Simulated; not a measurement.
System: 1T (CdI2-type) ZrS2. Method: dielectric-dependent PBEsol hybrid (PAW).

Numerical settings: plane-wave cutoff 460 eV, 9×9×4 k mesh (along the axes of the cell as run), Fermi–Dirac smearing 0.01 eV, scalar-relativistic PAW data made under PBE.

Cell (relaxed with PBE-D3(BJ)):

```xyz
3
Lattice="3.6346 0.0000 0.0000 -1.8173 3.1476 0.0000 0.0000 0.0000 5.7200" Properties=species:S:1:pos:R:3 pbc="T T T"
Zr     0.0000     0.0000     0.0000
S      1.8173     1.0492     4.2595
S      0.0000     2.0984     1.4605
```

**Question.** Give the computed band gap and smallest direct gap on the k points sampled.

**Answer.** 
band gap: 1.10 eV
smallest direct gap on the k points sampled: 1.91 eV

Measured, for comparison: band gap 1.7 eV (temperature not stated, not corrected to a static lattice, fundamental, indirect, our sources range from 1.68 to 1.78; as tabulated in Rybak et al. (2022), arXiv:2210.12074).

Note: cell and atoms aren't relaxed at this level (largest force component 0.24 eV/Å, pressure -0.7 GPa).

Spin–orbit coupling is not included.

Static lattice: no zero-point or thermal effects.

The result took very roughly 7 core-minutes.
